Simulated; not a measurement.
**singlet NO+: levels of theory compared**

Aim: a comparison of 6 runs (HF/STO-3G, B3LYP/6-31G*, PBE-QIDH/def2-TZVPPD, SVWN5/def2-TZVPPD, r2SCAN/def2-TZVPPD, RPA@PBE0/def2-TZVPPD) of singlet NO+. 

The calculation is run with an electronic-structure code.

37 further runs of the same task are left out: 37 set aside as unsound or not needed.

**Experimental background.**

Nitric oxide is a stable gaseous radical with a regular $^2\Pi$ ground state, the $^2\Pi_{1/2}$ component lying below $^2\Pi_{3/2}$ [1]. Its electric dipole moment is small, $0.15872 \pm 0.00002$ D, a value quoted from earlier work [1].

The rotational and fine-structure constants come from high-resolution spectroscopy, with $1\sigma$ uncertainties. A joint fit to several isotopologues gives $Y_{01} = 51111.1842 \pm 0.0011$ MHz for $^{14}$N$^{16}$O [1]. This Dunham coefficient is close to, but not identical with, the Born–Oppenheimer equilibrium rotational constant. The same fit gives an equilibrium spin-orbit constant of $3695477.03 \pm 0.21$ MHz [1]. For $^{14}$N$^{18}$O in its vibrational ground state, terahertz measurements at room temperature on gas enriched to 97% in $^{18}$O give $3691991.767 \pm 0.053$ MHz [1]. The two differ by about 3485 MHz, mostly because the second is averaged over zero-point vibration; a calculation at the equilibrium bond length is therefore better compared with the first.

The magnetic hyperfine constants of $^{14}$N, measured in $^{14}$N$^{18}$O ($v=0$), are $a = 84.214 \pm 0.039$ MHz for the nuclear spin-orbital term, $b_F = 22.425 \pm 0.14$ MHz for the Fermi contact term, and $c = -58.871 \pm 0.2$ MHz and $d = 112.585 \pm 0.011$ MHz for the dipolar terms [1]. For $^{17}$O, the joint fit gives $a = -173.0583 \pm 0.01$ MHz, $b_F = -35.460 \pm 0.11$ MHz, $c = 92.871 \pm 0.17$ MHz and $d = -206.1216 \pm 0.007$ MHz [1]. All four signs are reversed between the nuclei, as their magnetic moments have opposite signs.

The quadrupole coupling constants of $^{14}$N in $^{14}$N$^{18}$O are $eQq_1 = -1.837 \pm 0.027$ MHz (axial) and $eQq_2 = 23.76 \pm 0.74$ MHz (perpendicular) [1]. The corresponding $^{17}$O values are $-1.425 \pm 0.047$ MHz and $-30.02 \pm 1.6$ MHz [1].

At the nitrogen K-edge, the static soft X-ray absorption spectrum of the gas, recorded with a high-harmonic source, has a strong peak at 399.8 eV and weak peaks around 407.5 eV [2]. They are assigned, with the help of ab initio calculations, to excitation of a nitrogen 1s electron into the $2\pi$ orbital and into Rydberg orbitals, respectively [2]. The measured spectrum agrees well with a synchrotron reference [2].

Sources

[1] "Terahertz spectroscopy of N$^{18}$O and isotopic invariant fit of several nitric oxide isotopologs" (2014, arXiv:1412.4974)
[2] "Real-time observation of electronic, vibrational, and rotational dynamics in nitric oxide with attosecond soft X-ray pulses at 400 eV" (2019, arXiv:1904.10456)

This is context; the session makes no direct comparison.

### Step 1. The molecule

The species is NO+ (2 atoms), meant as a singlet with charge +1. SMILES of the parent species: `[N]=O`. The shape is that of a PBE0-D4/def2-TZVP optimisation. That shape belongs to the parent species and isn't relaxed for this state.

Bond lengths: N1–O2 1.140 Å.

### Step 2. The energy at HF/STO-3G (run 1)

Input file run.yaml:

```yaml
crystal:
  periodic: [false, false, false]
  atoms:
    - {symbol: "N", position_ang: [-0.483620, 0.177030, -0.243990]}
    - {symbol: O, position_ang: [0.483620, -0.177030, 0.243990]}
basis:
  gaussian: {orbitals: STO-3G}
total_charge: 1
hamiltonian: {xc: hf}
accuracy: high
output: {orbitals: {seedname: orbitals}}
```

On the command line:

```bash
dft run run.yaml --threads 1 --pin off --max-ram 3480MiB --events-out events.jsonl --progress --plain --runs-dir runs
```

Standard output:

```text
Warning: RAYON_NUM_THREADS=1 ignored (pool sized by the plan → 1); use --threads N
Functional definition: HF
  name "HF"
  exchange = exact_x
  correlation = 0
149 factors; integrals over basis functions are off by at most 3.2e-8 eV
mean field evaluation 1: about -3459.7542 eV, gradient 2.6e1 eV
mean field evaluation 2: about -3459.7634 eV, gradient 2.6e1 eV
mean field evaluation 4: about -3461.4002 eV, gradient 8.4e-1 eV
mean field evaluation 8: about -3461.4005 eV, gradient 1.7e-6 eV
mean field -3461.40050572 eV, -127.2041223636 hartree, gradient 4.3e-8 eV, S^2 0.000000; 0 other end points of the search recorded, 0 dependent functions left out
reference -3461.40050572 eV, -127.2041223636 hartree; 7, 7 occupied and 3, 3 virtual orbitals, 149 factors
Total energy: -3461.40050572 eV, -127.2041223636 hartree
```

Run time: 0.06 s. Hardware: 1 thread of Arm Neoverse V1, shared host.

### Step 3. A single-point energy at B3LYP/6-31G(d) (spherical functions) (run 2)

Input file in.yaml:

```yaml
crystal:
  periodic: [false, false, false]
  atoms:
    - symbol: N
      position_ang: [-0.483620, 0.177030, -0.243990]
    - symbol: O
      position_ang: [0.483620, -0.177030, 0.243990]
basis:
  gaussian: {orbitals: 6-31G_st_-spherical.json}
total_charge: 1
magnetization: {spin_polarized: false}
hamiltonian: {xc: {name: B3LYP}}
accuracy: high
output: {orbitals: {seedname: orbitals}}
```

The basis set 6-31G* is read from a file made from the Basis Set Exchange's data (not shown).

On the command line:

```bash
dft run in.yaml --threads 1 --pin off --max-ram 3480MiB --events-out events.jsonl --progress --plain --runs-dir runs
```

Standard output:

```text
Warning: RAYON_NUM_THREADS=1 ignored (pool sized by the plan → 1); use --threads N
Functional definition: B3LYP
  name "B3LYP"
  parameter a0 = 0.2
  parameter ax = 0.72
  parameter ac = 0.81
  exchange = (1 - a0 - ax)*slater_x + ax*b88_x + a0*exact_x
  correlation = (1 - ac)*vwn_rpa_c + ac*lyp_c
502 factors; integrals over basis functions are off by at most 3.3e-9 eV
mean field evaluation 1: about -3519.3050 eV, gradient 5.6e1 eV
mean field evaluation 2: about -3483.8792 eV, gradient 1.5e2 eV
mean field evaluation 4: about -3524.2991 eV, gradient 1.8e0 eV
mean field evaluation 8: about -3524.3047 eV, gradient 9.1e-3 eV
mean field evaluation 16: about -3524.3047 eV, gradient 1.4e-8 eV
mean field -3524.30474781 eV, -129.5158106226 hartree, gradient 1.2e-8 eV, S^2 0.000000; 0 other end points of the search recorded, 0 dependent functions left out
reference -3524.30476378 eV, -129.5158112094 hartree; 7, 7 occupied and 21, 21 virtual orbitals, 502 factors
Total energy: -3524.30476378 eV, -129.5158112094 hartree
```

It took 0.58 s on 1 thread of Arm Neoverse V1, shared host.

### Step 4. A single-point energy at PBE-QIDH/def2-TZVPPD (run 3)

Input file input.yaml:

```yaml
crystal:
  periodic: [false, false, false]
  atoms:
    - {symbol: N, position_ang: [-0.483620, 0.177030, -0.243990]}
    - {symbol: O, position_ang: [0.483620, -0.177030, 0.243990]}
basis:
  gaussian:
    orbitals: def2-TZVPPD.json
total_charge: 1
hamiltonian:
  xc: {name: PBE-QIDH}
correlation:
  frozen_orbitals: {"N": 1, O: 1}
accuracy: high
output:
  orbitals: {seedname: orbitals}
```

The basis set def2-TZVPPD is read from a file made from the Basis Set Exchange's data (not shown).

On the command line:

```bash
dft run input.yaml --threads 1 --pin off --max-ram 3480MiB --events-out events.jsonl --progress --plain --runs-dir runs
```

Standard output, cut to the lines that bear on the results:

```text
Warning: RAYON_NUM_THREADS=1 ignored (pool sized by the plan → 1); use --threads N
Functional definition: PBE-QIDH
  name "PBE-QIDH"
[...]
1070 factors; integrals over basis functions are off by at most 3.5e-9 eV
[...]
mean field -3517.25892036 eV, -129.2568812395 hartree, gradient 3.7e-8 eV, S^2 0.000000; 0 other end points of the search recorded, 0 dependent functions left out
2 core orbitals not correlated: weight in the atoms' cores, before any rotation towards them, 1.000 or more for the frozen orbitals, at most 0.000 for the correlated occupied ones
reference -3517.25892078 eV, -129.2568812548 hartree; 5, 5 occupied and 70, 70 virtual orbitals, 1070 factors
second order -13.66409256 eV of doubles, -0.00000000 eV of singles
Total energy: -3521.81361830 eV, -129.4242633014 hartree
```

Wall time 2.2 s (1 thread of Arm Neoverse V1, shared host); peak memory 0.12 GiB.

Runs 4 to 5 aren't shown in full; the table further down has their settings and results.

### Step 5. A single-point energy at RPA@PBE0/def2-TZVPPD (run 6)

Input file input.yaml:

```yaml
crystal:
  periodic: [false, false, false]
  atoms:
    - {symbol: "N", position_ang: [-0.483620, 0.177030, -0.243990]}
    - {symbol: O, position_ang: [0.483620, -0.177030, 0.243990]}
basis:
  gaussian:
    orbitals: def2-TZVPPD.json
total_charge: 1
hamiltonian:
  xc: pbe0
correlation:
  method: rpa
  frozen_orbitals: {"N": 1, O: 1}
accuracy: high
```

The basis set def2-TZVPPD is read from a file made from the Basis Set Exchange's data (not shown).

On the command line:

```bash
dft run input.yaml --threads 1 --pin off --max-ram 3480MiB --events-out events.jsonl --progress --plain --runs-dir runs
```

Standard output, cut to the lines that bear on the results:

```text
Warning: RAYON_NUM_THREADS=1 ignored (pool sized by the plan → 1); use --threads N
Functional definition: PBE0
  name "PBE0"
[...]
1070 factors; integrals over basis functions are off by at most 3.5e-9 eV
[...]
mean field -3522.17025403 eV, -129.4373694230 hartree, gradient 8.1e-9 eV, S^2 0.000000; 0 other end points of the search recorded, 0 dependent functions left out
2 core orbitals not correlated: weight in the atoms' cores, before any rotation towards them, 1.000 or more for the frozen orbitals, at most 0.000 for the correlated occupied ones
reference -3508.19971382 eV, -128.9239615397 hartree; 5, 5 occupied and 70, 70 virtual orbitals, 1070 factors
Total energy: -3523.65025288 eV, -129.4917583772 hartree
```

Wall time 2.5 s (1 thread of Arm Neoverse V1, shared host); peak memory 0.16 GiB.

### Step 6. Overview of the runs

```
run                               level  frozen core orbitals  energy (Eh)  HOMO energy (eV)  LUMO energy (eV)  HOMO–LUMO gap (eV)  wall time
  1                           HF/STO-3G                     –  -127.204122            -29.80             -8.65               21.15     0.06 s
  2  B3LYP/6-31G* (spherical functions)                     –  -129.515811            -24.92            -14.44               10.49     0.58 s
  3                PBE-QIDH/def2-TZVPPD                     2  -129.424263            -28.68            -11.05               17.63      2.2 s
  4                   SVWN5/def2-TZVPPD                     –  -128.611556            -23.08            -15.62                7.46      1.1 s
  5                  r2SCAN/def2-TZVPPD                     –  -129.515306            -23.58            -15.19                8.40      2.6 s
  6                RPA@PBE0/def2-TZVPPD                     2  -129.491758                 –                 –                   –      2.5 s
```

### Step 7. Results

| quantity | value |
| --- | --- |
| run 6: total energy | -129.49176 Eh |
| run 6: RPA correlation energy (valence) | -567.8 mEh |

In words: Over runs 1, 2, 3, 4, 5 the HOMO–LUMO gap runs from 7.46 eV (SVWN5/def2-TZVPPD) to 21.15 eV (HF/STO-3G). The two ends differ in method and basis. Totals of different functionals can't be ranked against each other. In run 1 the basis is minimal, so the values are rough. All runs together took 9 s, the longest 2.6 s.
